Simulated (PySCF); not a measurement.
# Ways to converge the SCF of LiSi (quartet), part 4 of 4

PySCF 2.14.0; each run moves one setting of the base script, with the edits that it forces. Earlier steps stand in the parts before.

### 6 Initial guess huckel

Run 4 changes initial guess: minao → huckel.

Contents of input.py:

```python
from pyscf import gto, scf, mcscf, mrpt

mol = gto.M(
    atom='Li 0 0 0; Si 0 0 2.76',
    basis='jorge-dzp',
    charge=0,
    spin=3,
    verbose=4,
)
mf = scf.ROHF(mol)
mf.init_guess = 'huckel'
mf.kernel()
mc = mcscf.CASSCF(mf, 5, 5)
mc.kernel()
mc.analyze()
mrpt.NEVPT(mc).kernel()
mf.dip_moment()
print('orbital energies (hartree):', mf.mo_energy[..., max(0, mol.nelec[1]-3):mol.nelec[0]+3].round(4))
```

Run with:

```
OMP_NUM_THREADS=1 python input.py
```

What it wrote:

```text
[... 22 set-up lines left out, the same as in an earlier log ...]
initial guess = huckel
[... 13 set-up lines left out, the same as in an earlier log ...]
Initial guess from on-the-fly Huckel, doi:10.1021/acs.jctc.8b01089.
Initial guess from on-the-fly Huckel, doi:10.1021/acs.jctc.8b01089.
Spherically averaged atomic HF for {'Si', 'Li'}
[... 18 set-up lines left out, the same as in an earlier log ...]
init E= -7.37293605036474
cycle= 1 E= -7.37663676670769  delta_E= -0.0037  |g|=    0  |ddm|= 0.344
cycle= 2 E= -7.37677965328758  delta_E= -0.000143  |g|=    0  |ddm|= 0.0773
cycle= 3 E= -7.37678593341358  delta_E= -6.28e-06  |g|=    0  |ddm|= 0.0201
cycle= 4 E= -7.37678593546245  delta_E= -2.05e-09  |g|=    0  |ddm|= 0.000341
cycle= 5 E= -7.37678593546285  delta_E= -4e-13  |g|=    0  |ddm|= 3.38e-06
Extra cycle  E= -7.37678593546285  delta_E= 8.88e-16  |g|=    0  |ddm|= 1.45e-07
Atomic HF for atom  Li  converged. SCF energy = -7.37678593546285

******** <class 'pyscf.scf.atom_hf.AtomSphAverageRHF'> ********
method = AtomSphAverageRHF
initial guess = minao
damping factor = 0
level_shift factor = 0
DIIS = <class 'pyscf.scf.diis.CDIIS'>
diis_start_cycle = 1
diis_space = 8
diis_damp = 0
SCF conv_tol = 1e-09
SCF conv_tol_grad = None
SCF max_cycles = 50
direct_scf = True
direct_scf_tol = 1e-13
atom = Si
Set gradient conv threshold to 3.16228e-05
Initial guess from minao.
init E= -288.574831556078
cycle= 1 E= -288.619148016076  delta_E= -0.0443  |g|=    0  |ddm|= 0.449
cycle= 2 E= -288.619949843142  delta_E= -0.000802  |g|=    0  |ddm|= 0.124
cycle= 3 E= -288.619995203796  delta_E= -4.54e-05  |g|=    0  |ddm|= 0.0111
cycle= 4 E= -288.619996348997  delta_E= -1.15e-06  |g|=    0  |ddm|= 0.00551
cycle= 5 E= -288.619996422575  delta_E= -7.36e-08  |g|=    0  |ddm|= 0.00203
cycle= 6 E= -288.619996422795  delta_E= -2.21e-10  |g|=    0  |ddm|= 7.11e-05
Extra cycle  E= -288.619996422795  delta_E= -5.68e-14  |g|=    0  |ddm|= 1.09e-06
Atomic HF for atom  Si  converged. SCF energy = -288.619996422795

[... the frontier-level lines of each cycle are left out ...]


init E= -296.283715680701
cycle= 1 E= -296.303374183253  delta_E= -0.0197  |g|= 0.0917  |ddm|= 0.827
cycle= 2 E= -296.314258186139  delta_E= -0.0109  |g|= 0.0619  |ddm|= 0.381
cycle= 3 E= -296.31783292248  delta_E= -0.00357  |g|= 0.011  |ddm|= 0.139
cycle= 4 E= -296.318020024011  delta_E= -0.000187  |g|= 0.00447  |ddm|= 0.0445
cycle= 5 E= -296.318072166  delta_E= -5.21e-05  |g|= 0.00234  |ddm|= 0.0258
cycle= 6 E= -296.318092015217  delta_E= -1.98e-05  |g|= 0.00159  |ddm|= 0.012
cycle= 7 E= -296.318108145262  delta_E= -1.61e-05  |g|= 0.000653  |ddm|= 0.00953
cycle= 8 E= -296.31811156134  delta_E= -3.42e-06  |g|= 0.000197  |ddm|= 0.00625
cycle= 9 E= -296.318111717549  delta_E= -1.56e-07  |g|= 7.42e-05  |ddm|= 0.00147
cycle= 10 E= -296.318111742268  delta_E= -2.47e-08  |g|= 2.54e-05  |ddm|= 0.000651
cycle= 11 E= -296.318111744277  delta_E= -2.01e-09  |g|= 8.22e-06  |ddm|= 0.00017
cycle= 12 E= -296.318111744474  delta_E= -1.97e-10  |g|= 1.31e-06  |ddm|= 5.63e-05
Extra cycle  E= -296.318111744477  delta_E= -2.16e-12  |g|= 5.5e-07  |ddm|= 8.86e-06
converged SCF energy = -296.318111744477

******** <class 'pyscf.mcscf.mc1step.CASSCF'> ********
CAS (4e+1e, 5o), ncore = 6, nvir = 28
max_cycle_macro = 50
max_cycle_micro = 4
conv_tol = 1e-07
conv_tol_grad = None
orbital rotation max_stepsize = 0.02
orbital rotation threshold for CI restart = 0.01
augmented hessian ah_max_cycle = 30
augmented hessian ah_conv_tol = 1e-12
augmented hessian ah_linear dependence = 1e-14
augmented hessian ah_level shift = 1e-08
augmented hessian ah_start_tol = 2.5
augmented hessian ah_start_cycle = 3
augmented hessian ah_grad_trust_region = 3
kf_trust_region = 3
kf_interval = 4
ci_response_space = 4
ci_grad_trust_region = 3
with_dep4 0
natorb = False
canonicalization = True
sorting_mo_energy = False
ao2mo_level = 2
internal_rotation = False
******** <class 'pyscf.fci.direct_spin1.FCISolver'> ********
max. cycles = 50
conv_tol = 1e-08
davidson only = False
linear dependence = 1e-12
level shift = 0.001
max iter space = 12
nroots = 1
pspace_size = 400
spin = None
CASCI E = -296.318549506942  S^2 = 3.7500000
Set conv_tol_grad to 0.000316228
macro iter   1 ( 21 JK    4 micro), CASSCF E = -296.323275423178  dE = -4.72591624e-03  S^2 = 3.7500000
               |grad[o]|=0.00219  |grad[c]|=0.0105  |ddm|=0.0176  |maxRot[o]|=0.306
macro iter   2 ( 21 JK    4 micro), CASSCF E = -296.328366591875  dE = -5.09116870e-03  S^2 = 3.7500000
               |grad[o]|=0.00851  |grad[c]|=0.00594  |ddm|=0.0169  |maxRot[o]|=0.306
macro iter   3 ( 16 JK    4 micro), CASSCF E = -296.329445605730  dE = -1.07901386e-03  S^2 = 3.7500000
               |grad[o]|=0.00507  |grad[c]|=0.00237  |ddm|=0.00962  |maxRot[o]|=0.206
macro iter   4 ( 10 JK    4 micro), CASSCF E = -296.329451695979  dE = -6.09024823e-06  S^2 = 3.7500000
               |grad[o]|=0.000866  |grad[c]|=0.000126  |ddm|=0.00327  |maxRot[o]|=0.0123
macro iter   5 (  3 JK    1 micro), CASSCF E = -296.329451701515  dE = -5.53615109e-09  S^2 = 3.7500000
               |grad[o]|=3.49e-05  |grad[c]|=3.33e-05  |ddm|=6.84e-05  |maxRot[o]|=0.000149
1-step CASSCF converged in   5 macro ( 71 JK  17 micro) steps
CASSCF canonicalization
Density matrix diagonal elements [1.97878547 0.99993051 1.         1.         0.02128402]
CASSCF energy = -296.329451701515
CASCI E = -296.329451701515  E(CI) = -4.68958261595850  S^2 = 3.7500000
Natural occ [1.97890965 1.         1.         0.99999168 0.02109867]
Natural orbital (expansion on meta-Lowdin AOs) in CAS space
               #1        #2        #3        #4        #5
0 Li 1s         -0.00512   0.00000   0.00000   0.00537  -0.00262
0 Li 2s         -0.25353   0.00000   0.00000   0.39147  -0.35694
0 Li 3s          0.00836  -0.00000  -0.00000  -0.04301   0.20769
0 Li 4s         -0.00674   0.00000   0.00000   0.04310  -0.18934
0 Li 2px        -0.00000  -0.07261   0.15005  -0.00000  -0.00000
0 Li 2py         0.00000   0.15005   0.07261  -0.00000   0.00000
0 Li 2pz         0.06107  -0.00000  -0.00000  -0.11706   0.26277
0 Li 3px        -0.00000   0.00326  -0.00674   0.00000   0.00000
0 Li 3py        -0.00000  -0.00674  -0.00326   0.00000  -0.00000
0 Li 3pz        -0.01537   0.00000   0.00000   0.07934  -0.25741
0 Li 3dxy       -0.00000  -0.00000  -0.00000   0.00000  -0.00000
0 Li 3dyz        0.00000   0.04040   0.01955  -0.00000   0.00000
0 Li 3dz^2       0.00285   0.00000   0.00000   0.00711   0.05450
0 Li 3dxz        0.00000  -0.01955   0.04040  -0.00000  -0.00000
0 Li 3dx2-y2     0.00000  -0.00000  -0.00000  -0.00000   0.00000
1 Si 1s         -0.00030   0.00000   0.00000   0.00002  -0.00003
1 Si 2s         -0.02271  -0.00000  -0.00000  -0.00194   0.00074
1 Si 3s          0.96099   0.00000   0.00000   0.17830  -0.11240
1 Si 4s         -0.04306   0.00000   0.00000   0.01551   0.05885
1 Si 5s         -0.00939   0.00000   0.00000   0.00574   0.02026
1 Si 6s         -0.01790   0.00000   0.00000   0.00610   0.01667
1 Si 7s         -0.00031  -0.00000   0.00000   0.00060   0.00624
1 Si 2px         0.00000   0.00046  -0.00095   0.00000  -0.00000
1 Si 2py        -0.00000  -0.00095  -0.00046   0.00000   0.00000
1 Si 2pz         0.00483  -0.00000  -0.00000  -0.00109  -0.00053
1 Si 3px         0.00000  -0.42633   0.88097  -0.00000   0.00000
1 Si 3py        -0.00000   0.88097   0.42633  -0.00000  -0.00000
1 Si 3pz        -0.06828   0.00000   0.00000   0.88532   0.30716
1 Si 4px        -0.00000   0.04564  -0.09431   0.00000   0.00000
1 Si 4py         0.00000  -0.09431  -0.04564   0.00000  -0.00000
1 Si 4pz         0.00734  -0.00000  -0.00000  -0.06268   0.07244
1 Si 5px         0.00000   0.00075  -0.00154   0.00000   0.00000
1 Si 5py        -0.00000  -0.00154  -0.00075   0.00000  -0.00000
1 Si 5pz         0.00265  -0.00000  -0.00000  -0.00797   0.01846
1 Si 3dxy        0.00000   0.00000   0.00000   0.00000  -0.00000
1 Si 3dyz       -0.00000  -0.03231  -0.01563   0.00000  -0.00000
1 Si 3dz^2       0.02421  -0.00000  -0.00000  -0.05547   0.73387
1 Si 3dxz        0.00000   0.01563  -0.03231   0.00000   0.00000
1 Si 3dx2-y2     0.00000   0.00000  -0.00000  -0.00000   0.00000
<mo_coeff-mcscf|mo_coeff-hf>  1      1        0.99999999
<mo_coeff-mcscf|mo_coeff-hf>  2      2        0.99998362
<mo_coeff-mcscf|mo_coeff-hf>  3      4       -0.62341801
<mo_coeff-mcscf|mo_coeff-hf>  3      5        0.78188872
<mo_coeff-mcscf|mo_coeff-hf>  4      4        0.78188872
<mo_coeff-mcscf|mo_coeff-hf>  4      5        0.62341801
<mo_coeff-mcscf|mo_coeff-hf>  5      3        0.99998923
<mo_coeff-mcscf|mo_coeff-hf>  6      6        0.99999985
<mo_coeff-mcscf|mo_coeff-hf>  7      7        0.99996907
<mo_coeff-mcscf|mo_coeff-hf>  8      8        0.99985363
<mo_coeff-mcscf|mo_coeff-hf>  9      9        0.99994797
<mo_coeff-mcscf|mo_coeff-hf>  10     10       0.99994797
<mo_coeff-mcscf|mo_coeff-hf>  11     18       0.58095938
<mo_coeff-mcscf|mo_coeff-hf>  11     23       0.49956319
<mo_coeff-mcscf|mo_coeff-hf>  11     24      -0.44953514
<mo_coeff-mcscf|mo_coeff-hf>  12     11      -0.97258018
<mo_coeff-mcscf|mo_coeff-hf>  13     12       0.58605048
<mo_coeff-mcscf|mo_coeff-hf>  13     13       0.81024986
<mo_coeff-mcscf|mo_coeff-hf>  14     12       0.81024986
<mo_coeff-mcscf|mo_coeff-hf>  14     13      -0.58605048
<mo_coeff-mcscf|mo_coeff-hf>  15     14       0.99313838
<mo_coeff-mcscf|mo_coeff-hf>  16     15       0.99597598
<mo_coeff-mcscf|mo_coeff-hf>  17     16       0.99597598
<mo_coeff-mcscf|mo_coeff-hf>  18     17       0.98702023
<mo_coeff-mcscf|mo_coeff-hf>  19     19       0.99871884
<mo_coeff-mcscf|mo_coeff-hf>  20     20       0.99871884
<mo_coeff-mcscf|mo_coeff-hf>  21     18      -0.70763572
<mo_coeff-mcscf|mo_coeff-hf>  21     23       0.68136335
<mo_coeff-mcscf|mo_coeff-hf>  22     22       0.99789948
<mo_coeff-mcscf|mo_coeff-hf>  23     21       0.99789948
<mo_coeff-mcscf|mo_coeff-hf>  24     23       0.48771143
<mo_coeff-mcscf|mo_coeff-hf>  24     24       0.80974363
<mo_coeff-mcscf|mo_coeff-hf>  25     25       0.99851603
<mo_coeff-mcscf|mo_coeff-hf>  26     26       0.99851603
<mo_coeff-mcscf|mo_coeff-hf>  27     27       0.97672578
<mo_coeff-mcscf|mo_coeff-hf>  28     28       0.40007524
<mo_coeff-mcscf|mo_coeff-hf>  28     29       0.91648223
<mo_coeff-mcscf|mo_coeff-hf>  29     28       0.91648223
<mo_coeff-mcscf|mo_coeff-hf>  29     29      -0.40007524
<mo_coeff-mcscf|mo_coeff-hf>  30     31       0.93662573
<mo_coeff-mcscf|mo_coeff-hf>  31     30       0.93662573
<mo_coeff-mcscf|mo_coeff-hf>  32     32       0.92349728
<mo_coeff-mcscf|mo_coeff-hf>  33     33       0.99995820
<mo_coeff-mcscf|mo_coeff-hf>  34     34      -0.63301309
<mo_coeff-mcscf|mo_coeff-hf>  34     35       0.77414107
<mo_coeff-mcscf|mo_coeff-hf>  35     34       0.77414107
<mo_coeff-mcscf|mo_coeff-hf>  35     35       0.63301309
<mo_coeff-mcscf|mo_coeff-hf>  36     36       0.99988893
<mo_coeff-mcscf|mo_coeff-hf>  37     37       0.99999976
<mo_coeff-mcscf|mo_coeff-hf>  38     38       1.00000000
<mo_coeff-mcscf|mo_coeff-hf>  39     39       1.00000000
** Largest CI components **
  [alpha occ-orbitals] [beta occ-orbitals]            CI coefficient
  [0 1 2 3]            [0]                             0.990069462776
  [0 2 3 4]            [1]                            -0.107582879226
 ** Mulliken pop on meta-lowdin orthogonal AOs  **
 ** Mulliken pop  **
pop of  0 Li 1s           1.99974
pop of  0 Li 2s           0.28350
pop of  0 Li 3s           0.00290
pop of  0 Li 4s           0.00270
pop of  0 Li 2px          0.02779
pop of  0 Li 2py          0.02779
pop of  0 Li 2pz          0.02255
pop of  0 Li 3px          0.00006
pop of  0 Li 3py          0.00006
pop of  0 Li 3pz          0.00817
pop of  0 Li 3dxy         0.00000
pop of  0 Li 3dyz         0.00201
pop of  0 Li 3dz^2        0.00013
pop of  0 Li 3dxz         0.00201
pop of  0 Li 3dx2-y2      0.00000
pop of  1 Si 1s           1.99996
pop of  1 Si 2s           1.99993
pop of  1 Si 3s           1.86060
pop of  1 Si 4s           0.00404
pop of  1 Si 5s           0.00022
pop of  1 Si 6s           0.00071
pop of  1 Si 7s           0.00001
pop of  1 Si 2px          2.00000
pop of  1 Si 2py          2.00000
pop of  1 Si 2pz          1.99999
pop of  1 Si 3px          0.95788
pop of  1 Si 3py          0.95788
pop of  1 Si 3pz          0.79501
pop of  1 Si 4px          0.01098
pop of  1 Si 4py          0.01098
pop of  1 Si 4pz          0.00415
pop of  1 Si 5px          0.00000
pop of  1 Si 5py          0.00000
pop of  1 Si 5pz          0.00009
pop of  1 Si 3dxy         0.00000
pop of  1 Si 3dyz         0.00129
pop of  1 Si 3dz^2        0.01560
pop of  1 Si 3dxz         0.00129
pop of  1 Si 3dx2-y2      0.00000
 ** Mulliken atomic charges  **
charge of    0Li =      0.62059
charge of    1Si =     -0.62059
Mulliken spin population analysis on meta-Lowdin AOs:
 ** Mulliken pop on meta-lowdin orthogonal AOs  **
 ** Mulliken pop  **
pop of  0 Li 1s           0.00003
pop of  0 Li 2s           0.15411
pop of  0 Li 3s           0.00263
pop of  0 Li 4s           0.00251
pop of  0 Li 2px          0.02762
pop of  0 Li 2py          0.02762
pop of  0 Li 2pz          0.01483
pop of  0 Li 3px          0.00006
pop of  0 Li 3py          0.00006
pop of  0 Li 3pz          0.00747
pop of  0 Li 3dxy         0.00000
pop of  0 Li 3dyz         0.00200
pop of  0 Li 3dz^2        0.00010
pop of  0 Li 3dxz         0.00200
pop of  0 Li 3dx2-y2      0.00000
pop of  1 Si 1s           0.00000
pop of  1 Si 2s           0.00001
pop of  1 Si 3s           0.04760
pop of  1 Si 4s           0.00035
pop of  1 Si 5s           0.00004
pop of  1 Si 6s           0.00005
pop of  1 Si 7s           0.00000
pop of  1 Si 2px          0.00000
pop of  1 Si 2py          0.00000
pop of  1 Si 2pz          0.00000
pop of  1 Si 3px          0.95193
pop of  1 Si 3py          0.95193
pop of  1 Si 3pz          0.76583
pop of  1 Si 4px          0.01091
pop of  1 Si 4py          0.01091
pop of  1 Si 4pz          0.00396
pop of  1 Si 5px          0.00000
pop of  1 Si 5py          0.00000
pop of  1 Si 5pz          0.00007
pop of  1 Si 3dxy         0.00000
pop of  1 Si 3dyz         0.00128
pop of  1 Si 3dz^2        0.01281
pop of  1 Si 3dxz         0.00128
pop of  1 Si 3dx2-y2      0.00000
 ** Mulliken atomic charges  **
charge of    0Li =      2.75897
charge of    1Si =     11.24103
spop of 0 Li 1s         0.00003
spop of 0 Li 2s         0.15411
spop of 0 Li 3s         0.00263
spop of 0 Li 4s         0.00251
spop of 0 Li 2px        0.02762
spop of 0 Li 2py        0.02762
spop of 0 Li 2pz        0.01483
spop of 0 Li 3px        0.00006
spop of 0 Li 3py        0.00006
spop of 0 Li 3pz        0.00747
spop of 0 Li 3dxy       0.00000
spop of 0 Li 3dyz       0.00200
spop of 0 Li 3dz^2      0.00010
spop of 0 Li 3dxz       0.00200
spop of 0 Li 3dx2-y2    0.00000
spop of 1 Si 1s         0.00000
spop of 1 Si 2s         0.00001
spop of 1 Si 3s         0.04760
spop of 1 Si 4s         0.00035
spop of 1 Si 5s         0.00004
spop of 1 Si 6s         0.00005
spop of 1 Si 7s         0.00000
spop of 1 Si 2px        0.00000
spop of 1 Si 2py        0.00000
spop of 1 Si 2pz        0.00000
spop of 1 Si 3px        0.95193
spop of 1 Si 3py        0.95193
spop of 1 Si 3pz        0.76583
spop of 1 Si 4px        0.01091
spop of 1 Si 4py        0.01091
spop of 1 Si 4pz        0.00396
spop of 1 Si 5px        0.00000
spop of 1 Si 5py        0.00000
spop of 1 Si 5pz        0.00007
spop of 1 Si 3dxy       0.00000
spop of 1 Si 3dyz       0.00128
spop of 1 Si 3dz^2      0.01281
spop of 1 Si 3dxz       0.00128
spop of 1 Si 3dx2-y2    0.00000
Mulliken atomic spins:
spin of  0Li =      0.24103
spin of  1Si =      2.75897

******** <class 'pyscf.mrpt.nevpt2.NEVPT'> ********
NEVPT2 (4e+1e, 5o), ncore = 6, nvir = 28
root = 0
Natural occ [1.97890965 1.         1.         0.99999168 0.02109867]
Natural orbital (expansion on meta-Lowdin AOs) in CAS space
               #1        #2        #3        #4        #5
0 Li 1s         -0.00512   0.00000   0.00000   0.00537  -0.00262
0 Li 2s         -0.25353   0.00000   0.00000   0.39147  -0.35694
0 Li 3s          0.00836  -0.00000  -0.00000  -0.04301   0.20769
0 Li 4s         -0.00674   0.00000   0.00000   0.04310  -0.18934
0 Li 2px        -0.00000  -0.07261   0.15005  -0.00000  -0.00000
0 Li 2py         0.00000   0.15005   0.07261  -0.00000   0.00000
0 Li 2pz         0.06107  -0.00000  -0.00000  -0.11706   0.26277
0 Li 3px        -0.00000   0.00326  -0.00674   0.00000   0.00000
0 Li 3py        -0.00000  -0.00674  -0.00326   0.00000  -0.00000
0 Li 3pz        -0.01537   0.00000   0.00000   0.07934  -0.25741
0 Li 3dxy       -0.00000  -0.00000  -0.00000   0.00000  -0.00000
0 Li 3dyz        0.00000   0.04040   0.01955  -0.00000   0.00000
0 Li 3dz^2       0.00285   0.00000   0.00000   0.00711   0.05450
0 Li 3dxz        0.00000  -0.01955   0.04040  -0.00000  -0.00000
0 Li 3dx2-y2     0.00000  -0.00000  -0.00000  -0.00000   0.00000
1 Si 1s         -0.00030   0.00000   0.00000   0.00002  -0.00003
1 Si 2s         -0.02271  -0.00000  -0.00000  -0.00194   0.00074
1 Si 3s          0.96099   0.00000   0.00000   0.17830  -0.11240
1 Si 4s         -0.04306   0.00000   0.00000   0.01551   0.05885
1 Si 5s         -0.00939   0.00000   0.00000   0.00574   0.02026
1 Si 6s         -0.01790   0.00000   0.00000   0.00610   0.01667
1 Si 7s         -0.00031  -0.00000   0.00000   0.00060   0.00624
1 Si 2px         0.00000   0.00046  -0.00095   0.00000  -0.00000
1 Si 2py        -0.00000  -0.00095  -0.00046   0.00000   0.00000
1 Si 2pz         0.00483  -0.00000  -0.00000  -0.00109  -0.00053
1 Si 3px         0.00000  -0.42633   0.88097  -0.00000   0.00000
1 Si 3py        -0.00000   0.88097   0.42633  -0.00000  -0.00000
1 Si 3pz        -0.06828   0.00000   0.00000   0.88532   0.30716
1 Si 4px        -0.00000   0.04564  -0.09431   0.00000   0.00000
1 Si 4py         0.00000  -0.09431  -0.04564   0.00000  -0.00000
1 Si 4pz         0.00734  -0.00000  -0.00000  -0.06268   0.07244
1 Si 5px         0.00000   0.00075  -0.00154   0.00000   0.00000
1 Si 5py        -0.00000  -0.00154  -0.00075   0.00000  -0.00000
1 Si 5pz         0.00265  -0.00000  -0.00000  -0.00797   0.01846
1 Si 3dxy        0.00000   0.00000   0.00000   0.00000  -0.00000
1 Si 3dyz       -0.00000  -0.03231  -0.01563   0.00000  -0.00000
1 Si 3dz^2       0.02421  -0.00000  -0.00000  -0.05547   0.73387
1 Si 3dxz        0.00000   0.01563  -0.03231   0.00000   0.00000
1 Si 3dx2-y2     0.00000   0.00000  -0.00000  -0.00000   0.00000
<CAS-nat-orb|mo-hf>  7      7        0.99992098
<CAS-nat-orb|mo-hf>  8      10       0.99468345
<CAS-nat-orb|mo-hf>  9      9        0.99468345
<CAS-nat-orb|mo-hf>  10     8        0.99988167
<CAS-nat-orb|mo-hf>  11     18       0.58093721
<CAS-nat-orb|mo-hf>  11     23       0.49948622
<CAS-nat-orb|mo-hf>  11     24      -0.44960952
Sr    (-1)',   E = -0.02892086734441
Si    (+1)',   E = -0.00003844046564
Sijrs (0)  ,   E = -0.07353804844240
Sijr  (+1) ,   E = -0.00587300121515
Srsi  (-1) ,   E = -0.00662861124823
Srs   (-2) ,   E = -0.02205572356158
Sij   (+2) ,   E = -0.00013978098030
Sir   (0)' ,   E = -0.00133077178389
Nevpt2 Energy = -0.138525245041604
Dipole moment(X, Y, Z, Debye): -0.00000,  0.00000, -7.73314
orbital energies (hartree): [-4.1695 -2.5249 -0.4811 -0.0916 -0.0577 -0.0577 -0.01    0.0413  0.0413]
```

Wall time 3.1 s (1 thread of Arm Neoverse N1, shared host).

Outcome: E(SCF) = -296.318112 Eh (no change), 12 cycles, E(CAS) − E(SCF) = -0.01134 Eh, NEVPT2 = -0.13853 Eh, μ = 7.73 D (of the SCF density).

Natural occupations of the active orbitals: 1.98, 1.00, 1.00, 1.00, 0.02. All lie within 0.1 of a whole number.

### 7 Comparison

What follows sums up all 4 parts.

| run | E(SCF) (hartree) | from base (eV) | cycles | SCF dipole (D) | after the SCF |
| --- | --- | --- | --- | --- | --- |
| base | -296.318112 | 0 | 12 | 7.73 | NEVPT2 correlation -4.078 eV (from the SCF energy, the CASSCF gain included) |
| point-group symmetry on | -296.318112 | 0.0000 | 12 | 7.73 | NEVPT2 correlation -4.079 eV (from the SCF energy, the CASSCF gain included) |
| second-order solver on | -296.318112 | 0.0000 | 3 macro | 7.73 | NEVPT2 correlation -4.078 eV (from the SCF energy, the CASSCF gain included) |
| initial guess atom | -296.318112 | 0.0000 | 12 | 7.73 | NEVPT2 correlation -4.078 eV (from the SCF energy, the CASSCF gain included) |
| initial guess huckel | -296.318112 | 0.0000 | 12 | 7.73 | NEVPT2 correlation -4.078 eV (from the SCF energy, the CASSCF gain included) |

Wall time on 1 thread of Arm Neoverse N1, shared host, start-up included: base 3.2 s; point-group symmetry on 3.1 s; second-order solver on 2.8 s; initial guess atom 3.1 s; initial guess huckel 3.1 s.

Distance from each run's final energy (log10 hartree) by cycle:

| run | cycle 1 | cycle 2 | cycle 3 | cycle 5 | cycle 8 | cycle 12 |
| --- | --- | --- | --- | --- | --- | --- |
| base | -1.8 | -2.6 | -3.3 | -4.5 | -5.9 | < -11 |
| point-group symmetry on | -1.8 | -2.6 | -3.3 | -4.5 | -5.9 | < -11 |
| second-order solver on | -6.0 | < -11 | < -11 | done | done | done |
| initial guess atom | -2.1 | -3.0 | -3.5 | -4.8 | -7.1 | < -11 |
| initial guess huckel | -1.8 | -2.4 | -3.6 | -4.4 | -6.7 | < -11 |

**Reading.** The SCF energy stays the same, to the digits that matter, with point-group symmetry on or second-order solver on or initial guess atom or initial guess huckel. With point-group symmetry on, initial guess atom, initial guess huckel the path hardly changes: 12 cycles against 12.
